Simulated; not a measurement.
# MgH₃+ (triplet): PBE, BLYP, r2SCAN, B97M-V, PBE0, B3LYP, wB97M-V, B2PLYP over vertical gaps between states, def2-QZVPP

Aim: run MgH₃+ (triplet) with these functionals over vertical gaps between states, and hold them against the top wave-function level at the same points.

Computed with an electronic-structure code, Gaussian basis. Level: def2-QZVPP, all electrons in the functionals, frozen cores in the correlation of double hybrids and RPA.

Plan: PBE, BLYP, r2SCAN, B97M-V, PBE0, B3LYP, wB97M-V, B2PLYP, at charge 1, triplet; charge 1, singlet; charge 1, quintet.

2 further runs of the same task are left out: 2 set aside as unsound or not needed.

### Step 1. The system

The geometry is a PBE0/def2-TZVP stationary point (not a proven minimum).

4 atoms, charge 1, spin multiplicity 3.

Atoms are counted from 1 here; the program's logs count them from 0.

Bond lengths: Mg1–H2 1.879 Å, Mg1–H3 1.879 Å, Mg1–H4 1.879 Å. Angles: H2–Mg1–H3 120.0°, H2–Mg1–H4 120.0°, H3–Mg1–H4 120.0°.

As a file:

| atom | x (Å) | y (Å) | z (Å) |
| --- | --- | --- | --- |
| Mg1 | 0.0000 | 0.0000 | 0.0000 |
| H2 | 1.8785 | 0.0159 | 0.0061 |
| H3 | -0.9530 | 1.6189 | -0.0048 |
| H4 | -0.9255 | -1.6348 | -0.0013 |

No dispersion term is added; B97M-V, wB97M-V hold VV10 nonlocal correlation. B3LYP takes the VWN-RPA correlation.

The geometry shown and the zero of energy belong to the point charge 1, triplet. The yardstick, UCCSD(T), and other wave-function levels (R restricted, U unrestricted, valence and pair active spaces) come from earlier runs.

### Step 2. PBE, charge 1, triplet

The input, in.yaml:

```yaml
crystal:
  periodic: [false, false, false]
  atoms:
    - {symbol: Mg, position_ang: [0.000000, 0.000000, 0.000000]}
    - {symbol: H, position_ang: [1.878525, 0.015918, 0.006100]}
    - {symbol: H, position_ang: [-0.953042, 1.618899, -0.004800]}
    - {symbol: H, position_ang: [-0.925483, -1.634817, -0.001300]}
basis:
  gaussian: {orbitals: "def2-QZVPP.json"}
total_charge: 1
magnetization: {spin_polarized: true, initial_magnetization: 2}
hamiltonian: {xc: {name: PBE}}
output: {orbitals: {seedname: orbitals}}
```

Run with:

```bash
$ dft run in.yaml --threads 1 --pin off --events-out ev --progress --plain --max-ram 2393MiB
```

Output:

```text
Functional definition: PBE
  name "PBE"
  cite "Perdew, Burke & Ernzerhof, Phys. Rev. Lett. 77, 3865 (1996) doi:10.1103/PhysRevLett.77.3865"
  parent pbe
  parameter kappa = 0.804
  parameter beta = 0.06672455060314922
  exchange = pbe_x(kappa = kappa, mu = beta*pi^2/3)
  correlation = pbe_c(beta = beta)
570 factors; their error is unknown
mean field evaluation 1: about -5476.7823 eV, gradient 6.1e0 eV
mean field evaluation 2: about -5477.0654 eV, gradient 3.5e0 eV
mean field evaluation 4: about -5477.1330 eV, gradient 1.1e-1 eV
mean field evaluation 8: about -5477.1289 eV, gradient 1.5e-2 eV
mean field evaluation 16: about -5474.9172 eV, gradient 5.1e0 eV
mean field -5477.12891292 eV, -201.2807750183 hartree, gradient 2.5e-5 eV, S^2 2.029347; 0 other end points of the search recorded, 0 dependent functions left out
reference -5477.12895697 eV, -201.2807766374 hartree; 8, 6 occupied and 145, 147 virtual orbitals, 570 factors
Total energy: -5477.12895697 eV, -201.2807766374 hartree
```

It took 2 s on 1 thread of Arm Neoverse V2, shared host.

From the report: ⟨S²⟩ of the determinant 2.029 (pure triplet: 2.00).

### Step 3. PBE, charge 1, singlet

in.yaml, as its differences from that of step 2:

```diff
@@ -10,3 +10,3 @@
 total_charge: 1
-magnetization: {spin_polarized: true, initial_magnetization: 2}
+magnetization: {spin_polarized: true, initial_magnetization: 0}
 hamiltonian: {xc: {name: PBE}}
```

The command is unchanged.

Output (excerpt; [...] marks lines left out):

```text
Functional definition: PBE
  name "PBE"
  cite "Perdew, Burke & Ernzerhof, Phys. Rev. Lett. 77, 3865 (1996) doi:10.1103/PhysRevLett.77.3865"
  parent pbe
[...]
570 factors; their error is unknown
[...]
mean field -5476.73121343 eV, -201.2661598316 hartree, gradient 1.1e-6 eV, S^2 1.007647; 14 other end points of the search recorded, 0 dependent functions left out
reference -5476.73125757 eV, -201.2661614540 hartree; 7, 7 occupied and 146, 146 virtual orbitals, 570 factors
Total energy: -5476.73125757 eV, -201.2661614540 hartree
```

Run time: 21 s. Hardware: 1 thread of Arm Neoverse V2, shared host.

From the report: ⟨S²⟩ of the determinant 1.008 (pure singlet: 0.00). The determinant is far from a pure spin state, so its energy mixes those of several spin states (harmless only where they are near-degenerate, as at dissociation).

From charge 1, triplet: +9.2 kcal/mol.

### Step 4. PBE, charge 1, quintet

in.yaml, as its differences from that of step 3:

```diff
@@ -10,3 +10,3 @@
 total_charge: 1
-magnetization: {spin_polarized: true, initial_magnetization: 0}
+magnetization: {spin_polarized: true, initial_magnetization: 4}
 hamiltonian: {xc: {name: PBE}}
```

The command is unchanged.

Output:

```text
Functional definition: PBE
  name "PBE"
  cite "Perdew, Burke & Ernzerhof, Phys. Rev. Lett. 77, 3865 (1996) doi:10.1103/PhysRevLett.77.3865"
  parent pbe
  parameter kappa = 0.804
  parameter beta = 0.06672455060314922
  exchange = pbe_x(kappa = kappa, mu = beta*pi^2/3)
  correlation = pbe_c(beta = beta)
570 factors; their error is unknown
mean field evaluation 1: about -5471.1533 eV, gradient 3.4e0 eV
mean field evaluation 2: about -5471.3337 eV, gradient 2.4e0 eV
mean field evaluation 4: about -5471.3805 eV, gradient 2.3e-1 eV
mean field evaluation 8: about -5471.3760 eV, gradient 1.5e-1 eV
mean field evaluation 16: about -5471.1533 eV, gradient 3.4e0 eV
mean field evaluation 32: about -5471.1657 eV, gradient 2.5e-1 eV
mean field -5471.37625601 eV, -201.0693687765 hartree, gradient 2.6e-6 eV, S^2 6.000009; 3 other end points of the search recorded, 0 dependent functions left out
reference -5471.37632681 eV, -201.0693713780 hartree; 9, 5 occupied and 144, 148 virtual orbitals, 570 factors
Total energy: -5471.37632681 eV, -201.0693713780 hartree
```

It took 4.6 s on 1 thread of Arm Neoverse V2, shared host.

From the report: ⟨S²⟩ of the determinant 6.000 (pure quintet: 6.00).

From charge 1, triplet: +132.7 kcal/mol.

### Step 5. BLYP, charge 1, triplet

in.yaml, as its differences from that of step 4:

```diff
@@ -10,4 +10,3 @@
 total_charge: 1
-magnetization: {spin_polarized: true, initial_magnetization: 4}
-hamiltonian: {xc: {name: PBE}}
-output: {orbitals: {seedname: orbitals}}
+magnetization: {spin_polarized: true, initial_magnetization: 2}
+hamiltonian: {xc: {name: BLYP}}
```

Launched as before.

Output:

```text
Functional definition: BLYP
  name "BLYP"
  cite "Becke, Phys. Rev. A 38, 3098 (1988) doi:10.1103/PhysRevA.38.3098"
  cite "Lee, Yang & Parr, Phys. Rev. B 37, 785 (1988) doi:10.1103/PhysRevB.37.785"
  parameter beta = 0.0042
  parameter a = 0.04918
  parameter b = 0.132
  parameter c = 0.2533
  parameter d = 0.349
  exchange = b88_x(beta = beta)
  correlation = lyp_c(a = a, b = b, c = c, d = d)
570 factors; their error is unknown
mean field evaluation 1: about -5480.4950 eV, gradient 6.9e0 eV
mean field evaluation 2: about -5480.8244 eV, gradient 4.1e0 eV
mean field evaluation 4: about -5480.9177 eV, gradient 7.5e-2 eV
mean field evaluation 8: about -5480.9134 eV, gradient 2.9e-3 eV
mean field evaluation 16: about -5478.5267 eV, gradient 5.9e0 eV
mean field -5480.91335706 eV, -201.4198507754 hartree, gradient 2.3e-5 eV, S^2 2.026954; 0 other end points of the search recorded, 0 dependent functions left out
reference -5480.91366856 eV, -201.4198622227 hartree; 8, 6 occupied and 145, 147 virtual orbitals, 570 factors
Total energy: -5480.91366856 eV, -201.4198622227 hartree
```

Run time: 2.2 s. Hardware: 1 thread of Arm Neoverse V2, shared host.

From the report: ⟨S²⟩ of the determinant 2.027 (pure triplet: 2.00).

### Step 6. BLYP, charge 1, singlet

in.yaml, as its differences from that of step 5:

```diff
@@ -10,3 +10,3 @@
 total_charge: 1
-magnetization: {spin_polarized: true, initial_magnetization: 2}
+magnetization: {spin_polarized: true, initial_magnetization: 0}
 hamiltonian: {xc: {name: BLYP}}
```

The command is unchanged.

Output (excerpt; [...] marks lines left out):

```text
Functional definition: BLYP
  name "BLYP"
  cite "Becke, Phys. Rev. A 38, 3098 (1988) doi:10.1103/PhysRevA.38.3098"
  cite "Lee, Yang & Parr, Phys. Rev. B 37, 785 (1988) doi:10.1103/PhysRevB.37.785"
[...]
570 factors; their error is unknown
[...]
mean field -5480.48015519 eV, -201.4039309003 hartree, gradient 1.1e-6 eV, S^2 0.986456; 13 other end points of the search recorded, 0 dependent functions left out
reference -5480.48046701 eV, -201.4039423594 hartree; 7, 7 occupied and 146, 146 virtual orbitals, 570 factors
Total energy: -5480.48046701 eV, -201.4039423594 hartree
```

Run time: 25 s. Hardware: 1 thread of Arm Neoverse V2, shared host; peak memory 0.25 GiB.

From the report: ⟨S²⟩ of the determinant 0.986 (pure singlet: 0.00). The determinant is far from a pure spin state, so its energy mixes those of several spin states (harmless only where they are near-degenerate, as at dissociation).

From charge 1, triplet: +10.0 kcal/mol.

### Step 7. BLYP, charge 1, quintet

in.yaml, as its differences from that of step 6:

```diff
@@ -10,3 +10,3 @@
 total_charge: 1
-magnetization: {spin_polarized: true, initial_magnetization: 0}
+magnetization: {spin_polarized: true, initial_magnetization: 4}
 hamiltonian: {xc: {name: BLYP}}
```

Same command.

Output:

```text
Functional definition: BLYP
  name "BLYP"
  cite "Becke, Phys. Rev. A 38, 3098 (1988) doi:10.1103/PhysRevA.38.3098"
  cite "Lee, Yang & Parr, Phys. Rev. B 37, 785 (1988) doi:10.1103/PhysRevB.37.785"
  parameter beta = 0.0042
  parameter a = 0.04918
  parameter b = 0.132
  parameter c = 0.2533
  parameter d = 0.349
  exchange = b88_x(beta = beta)
  correlation = lyp_c(a = a, b = b, c = c, d = d)
570 factors; their error is unknown
mean field evaluation 1: about -5474.4288 eV, gradient 3.7e0 eV
mean field evaluation 2: about -5474.5480 eV, gradient 2.5e0 eV
mean field evaluation 4: about -5474.6002 eV, gradient 2.4e-1 eV
mean field evaluation 8: about -5474.5958 eV, gradient 6.9e-2 eV
mean field evaluation 16: about -5474.4288 eV, gradient 3.7e0 eV
mean field evaluation 32: about -5474.2311 eV, gradient 4.2e0 eV
mean field -5474.59581290 eV, -201.1876853097 hartree, gradient 1.9e-5 eV, S^2 6.000019; 3 other end points of the search recorded, 0 dependent functions left out
reference -5474.59622687 eV, -201.1877005229 hartree; 9, 5 occupied and 144, 148 virtual orbitals, 570 factors
Total energy: -5474.59622687 eV, -201.1877005229 hartree
```

It took 4.6 s on 1 thread of Arm Neoverse V2, shared host.

From the report: ⟨S²⟩ of the determinant 6.000 (pure quintet: 6.00).

From charge 1, triplet: +145.7 kcal/mol.

### Step 8. r2SCAN, charge 1, triplet

in.yaml, as its differences from that of step 7:

```diff
@@ -10,3 +10,3 @@
 total_charge: 1
-magnetization: {spin_polarized: true, initial_magnetization: 4}
-hamiltonian: {xc: {name: BLYP}}
+magnetization: {spin_polarized: true, initial_magnetization: 2}
+hamiltonian: {xc: {name: r2SCAN}}
```

Same command.

Output:

```text
Functional definition: r2SCAN
  name "r2SCAN"
  cite "Furness, Kaplan, Ning, Perdew & Sun, J. Phys. Chem. Lett. 11, 8208 (2020) doi:10.1021/acs.jpclett.0c02405"
  cite "Furness, Kaplan, Ning, Perdew & Sun, J. Phys. Chem. Lett. 11, 9248 (2020) doi:10.1021/acs.jpclett.0c03077"
  parent r2scan
  parameter k0 = 0.174
  parameter k1 = 0.065
  parameter a1 = 4.9479
  exchange = r2scan_x(k0 = k0, k1 = k1, a1 = a1)
  correlation = r2scan_c
570 factors; their error is unknown
mean field evaluation 1: about -5479.7226 eV, gradient 4.7e0 eV
mean field evaluation 2: about -5479.9943 eV, gradient 2.1e0 eV
mean field evaluation 4: about -5480.0356 eV, gradient 2.0e-1 eV
mean field evaluation 8: about -5480.0321 eV, gradient 4.0e-3 eV
mean field -5480.03212308 eV, -201.3874660241 hartree, gradient 1.9e-5 eV, S^2 2.062883; 0 other end points of the search recorded, 0 dependent functions left out
reference -5480.03213980 eV, -201.3874666385 hartree; 8, 6 occupied and 145, 147 virtual orbitals, 570 factors
Total energy: -5480.03213980 eV, -201.3874666385 hartree
```

It took 3.4 s on 1 thread of Arm Neoverse V2, shared host.

From the report: ⟨S²⟩ of the determinant 2.063 (pure triplet: 2.00).

### Step 9. r2SCAN, charge 1, singlet

in.yaml, as its differences from that of step 8:

```diff
@@ -10,3 +10,3 @@
 total_charge: 1
-magnetization: {spin_polarized: true, initial_magnetization: 2}
+magnetization: {spin_polarized: true, initial_magnetization: 0}
 hamiltonian: {xc: {name: r2SCAN}}
```

Launched as before.

Output (excerpt; [...] marks lines left out):

```text
Functional definition: r2SCAN
  name "r2SCAN"
  cite "Furness, Kaplan, Ning, Perdew & Sun, J. Phys. Chem. Lett. 11, 8208 (2020) doi:10.1021/acs.jpclett.0c02405"
  cite "Furness, Kaplan, Ning, Perdew & Sun, J. Phys. Chem. Lett. 11, 9248 (2020) doi:10.1021/acs.jpclett.0c03077"
  parent r2scan
[...]
570 factors; their error is unknown
[...]
mean field -5479.51584371 eV, -201.3684931072 hartree, gradient 8.2e-6 eV, S^2 1.023752; 9 other end points of the search recorded, 0 dependent functions left out
reference -5479.51586005 eV, -201.3684937077 hartree; 7, 7 occupied and 146, 146 virtual orbitals, 570 factors
Total energy: -5479.51586005 eV, -201.3684937077 hartree
```

Wall time 29 s (1 thread of Arm Neoverse V2, shared host); peak memory 0.28 GiB.

From the report: ⟨S²⟩ of the determinant 1.024 (pure singlet: 0.00). The determinant is far from a pure spin state, so its energy mixes those of several spin states (harmless only where they are near-degenerate, as at dissociation).

From charge 1, triplet: +11.9 kcal/mol.

### Step 10. r2SCAN, charge 1, quintet

in.yaml, as its differences from that of step 9:

```diff
@@ -10,3 +10,3 @@
 total_charge: 1
-magnetization: {spin_polarized: true, initial_magnetization: 0}
+magnetization: {spin_polarized: true, initial_magnetization: 4}
 hamiltonian: {xc: {name: r2SCAN}}
```

The command is unchanged.

Output:

```text
Functional definition: r2SCAN
  name "r2SCAN"
  cite "Furness, Kaplan, Ning, Perdew & Sun, J. Phys. Chem. Lett. 11, 8208 (2020) doi:10.1021/acs.jpclett.0c02405"
  cite "Furness, Kaplan, Ning, Perdew & Sun, J. Phys. Chem. Lett. 11, 9248 (2020) doi:10.1021/acs.jpclett.0c03077"
  parent r2scan
  parameter k0 = 0.174
  parameter k1 = 0.065
  parameter a1 = 4.9479
  exchange = r2scan_x(k0 = k0, k1 = k1, a1 = a1)
  correlation = r2scan_c
570 factors; their error is unknown
mean field evaluation 1: about -5473.9723 eV, gradient 2.0e0 eV
mean field evaluation 2: about -5474.2333 eV, gradient 2.1e0 eV
mean field evaluation 4: about -5474.2773 eV, gradient 2.4e-1 eV
mean field evaluation 8: about -5474.2726 eV, gradient 8.3e-2 eV
mean field evaluation 16: about -5474.0280 eV, gradient 4.5e-2 eV
mean field evaluation 32: about -5474.0705 eV, gradient 4.3e-1 eV
mean field -5474.27262738 eV, -201.1758084611 hartree, gradient 4.0e-5 eV, S^2 6.000047; 3 other end points of the search recorded, 0 dependent functions left out
reference -5474.27265503 eV, -201.1758094772 hartree; 9, 5 occupied and 144, 148 virtual orbitals, 570 factors
Total energy: -5474.27265503 eV, -201.1758094772 hartree
```

It took 7.5 s on 1 thread of Arm Neoverse V2, shared host.

From the report: ⟨S²⟩ of the determinant 6.000 (pure quintet: 6.00).

From charge 1, triplet: +132.8 kcal/mol.

### Step 11. B97M-V, charge 1, triplet

in.yaml, as its differences from that of step 10:

```diff
@@ -10,3 +10,3 @@
 total_charge: 1
-magnetization: {spin_polarized: true, initial_magnetization: 4}
-hamiltonian: {xc: {name: r2SCAN}}
+magnetization: {spin_polarized: true, initial_magnetization: 2}
+hamiltonian: {xc: {name: B97M-V}}
```

Launched as before.

Output (excerpt; [...] marks lines left out):

```text
Functional definition: B97M-V
  name "B97M-V"
  cite "Mardirossian & Head-Gordon, J. Chem. Phys. 142, 074111 (2015) doi:10.1063/1.4907719"
  cite "Becke, J. Chem. Phys. 107, 8554 (1997) doi:10.1063/1.475007"
  cite "Vydrov & Van Voorhis, J. Chem. Phys. 133, 244103 (2010) doi:10.1063/1.3521275"
  # Of w^i u^j: cxij and so on, Table III.
[...]
  gx(w, u) = cx00 + cx01*u + cx02*u^2 + (cx10 + cx11*u)*w
  gss(w, u) = css00 + css02*u^2 + css10*w + (css32*w^3 + css42*w^4)*u^2
  gos(w, u) = cos00 + cos01*u + cos03*u^3 + cos10*w + cos32*w^3*u^2
[...]
      + integral(e_c_pw_mod_opposite_spin*gos(b97_w_opposite, b97_u_opposite)) + vv10(b, c)
570 factors; their error is unknown
[...]
mean field -5479.45230749 eV, -201.3661581940 hartree, gradient 8.5e-5 eV, S^2 2.026918; 0 other end points of the search recorded, 0 dependent functions left out
reference -5479.45237204 eV, -201.3661605662 hartree; 8, 6 occupied and 145, 147 virtual orbitals, 570 factors
Total energy: -5479.45237204 eV, -201.3661605662 hartree
```

Run time: 6.5 s. Hardware: 1 thread of Arm Neoverse V2, shared host; peak memory 0.29 GiB.

From the report: ⟨S²⟩ of the determinant 2.027 (pure triplet: 2.00).

### Step 12. B97M-V, charge 1, singlet

in.yaml, as its differences from that of step 11:

```diff
@@ -10,3 +10,3 @@
 total_charge: 1
-magnetization: {spin_polarized: true, initial_magnetization: 2}
+magnetization: {spin_polarized: true, initial_magnetization: 0}
 hamiltonian: {xc: {name: B97M-V}}
```

Launched as before.

Output (excerpt; [...] marks lines left out):

```text
Functional definition: B97M-V
  name "B97M-V"
  cite "Mardirossian & Head-Gordon, J. Chem. Phys. 142, 074111 (2015) doi:10.1063/1.4907719"
  cite "Becke, J. Chem. Phys. 107, 8554 (1997) doi:10.1063/1.475007"
  cite "Vydrov & Van Voorhis, J. Chem. Phys. 133, 244103 (2010) doi:10.1063/1.3521275"
  # Of w^i u^j: cxij and so on, Table III.
[...]
  gx(w, u) = cx00 + cx01*u + cx02*u^2 + (cx10 + cx11*u)*w
  gss(w, u) = css00 + css02*u^2 + css10*w + (css32*w^3 + css42*w^4)*u^2
  gos(w, u) = cos00 + cos01*u + cos03*u^3 + cos10*w + cos32*w^3*u^2
[...]
      + integral(e_c_pw_mod_opposite_spin*gos(b97_w_opposite, b97_u_opposite)) + vv10(b, c)
570 factors; their error is unknown
[...]
mean field -5479.06411043 eV, -201.3518922153 hartree, gradient 1.0e-6 eV, S^2 1.008184; 12 other end points of the search recorded, 0 dependent functions left out
reference -5479.06417508 eV, -201.3518945911 hartree; 7, 7 occupied and 146, 146 virtual orbitals, 570 factors
Total energy: -5479.06417508 eV, -201.3518945911 hartree
```

Run time: 45 s. Hardware: 1 thread of Arm Neoverse V2, shared host; peak memory 0.33 GiB.

From the report: ⟨S²⟩ of the determinant 1.008 (pure singlet: 0.00). The determinant is far from a pure spin state, so its energy mixes those of several spin states (harmless only where they are near-degenerate, as at dissociation).

From charge 1, triplet: +9.0 kcal/mol.

### Step 13. B97M-V, charge 1, quintet

in.yaml, as its differences from that of step 12:

```diff
@@ -10,3 +10,3 @@
 total_charge: 1
-magnetization: {spin_polarized: true, initial_magnetization: 0}
+magnetization: {spin_polarized: true, initial_magnetization: 4}
 hamiltonian: {xc: {name: B97M-V}}
```

The command is unchanged.

Output (excerpt; [...] marks lines left out):

```text
Functional definition: B97M-V
  name "B97M-V"
  cite "Mardirossian & Head-Gordon, J. Chem. Phys. 142, 074111 (2015) doi:10.1063/1.4907719"
  cite "Becke, J. Chem. Phys. 107, 8554 (1997) doi:10.1063/1.475007"
  cite "Vydrov & Van Voorhis, J. Chem. Phys. 133, 244103 (2010) doi:10.1063/1.3521275"
  # Of w^i u^j: cxij and so on, Table III.
[...]
  gx(w, u) = cx00 + cx01*u + cx02*u^2 + (cx10 + cx11*u)*w
  gss(w, u) = css00 + css02*u^2 + css10*w + (css32*w^3 + css42*w^4)*u^2
  gos(w, u) = cos00 + cos01*u + cos03*u^3 + cos10*w + cos32*w^3*u^2
[...]
      + integral(e_c_pw_mod_opposite_spin*gos(b97_w_opposite, b97_u_opposite)) + vv10(b, c)
570 factors; their error is unknown
[...]
mean field -5473.35354446 eV, -201.1420327868 hartree, gradient 9.2e-6 eV, S^2 6.000167; 3 other end points of the search recorded, 0 dependent functions left out
reference -5473.35364801 eV, -201.1420365920 hartree; 9, 5 occupied and 144, 148 virtual orbitals, 570 factors
Total energy: -5473.35364801 eV, -201.1420365920 hartree
```

Run time: 15 s. Hardware: 1 thread of Arm Neoverse V2, shared host; peak memory 0.31 GiB.

From the report: ⟨S²⟩ of the determinant 6.000 (pure quintet: 6.00).

From charge 1, triplet: +140.6 kcal/mol.

### Step 14. PBE0, charge 1, triplet

in.yaml, as its differences from that of step 13:

```diff
@@ -10,3 +10,4 @@
 total_charge: 1
-magnetization: {spin_polarized: true, initial_magnetization: 4}
-hamiltonian: {xc: {name: B97M-V}}
+magnetization: {spin_polarized: true, initial_magnetization: 2}
+hamiltonian: {xc: {name: PBE0}}
+output: {orbitals: {seedname: orbitals}}
```

Same command.

Output:

```text
Functional definition: PBE0
  name "PBE0"
  cite "Adamo & Barone, J. Chem. Phys. 110, 6158 (1999) doi:10.1063/1.478522"
  cite "Perdew, Burke & Ernzerhof, Phys. Rev. Lett. 77, 3865 (1996) doi:10.1103/PhysRevLett.77.3865"
  parent pbe
  parameter a = 0.25
  parameter kappa = 0.804
  parameter beta = 0.06672455060314922
  exchange = (1 - a)*pbe_x(kappa = kappa, mu = beta*pi^2/3) + a*exact_x
  correlation = pbe_c(beta = beta)
570 factors; their error is unknown
mean field evaluation 1: about -5477.3153 eV, gradient 3.9e0 eV
mean field evaluation 2: about -5477.5215 eV, gradient 1.5e0 eV
mean field evaluation 4: about -5477.5467 eV, gradient 1.4e-1 eV
mean field evaluation 8: about -5477.5918 eV, gradient 5.0e-3 eV
mean field -5477.59179604 eV, -201.2977856595 hartree, gradient 6.6e-5 eV, S^2 2.055011; 0 other end points of the search recorded, 0 dependent functions left out
reference -5477.59182908 eV, -201.2977868737 hartree; 8, 6 occupied and 145, 147 virtual orbitals, 570 factors
Total energy: -5477.59182908 eV, -201.2977868737 hartree
```

It took 2 s on 1 thread of Arm Neoverse V2, shared host.

From the report: ⟨S²⟩ of the determinant 2.055 (pure triplet: 2.00).

(Part 1 of 2 ends here.)
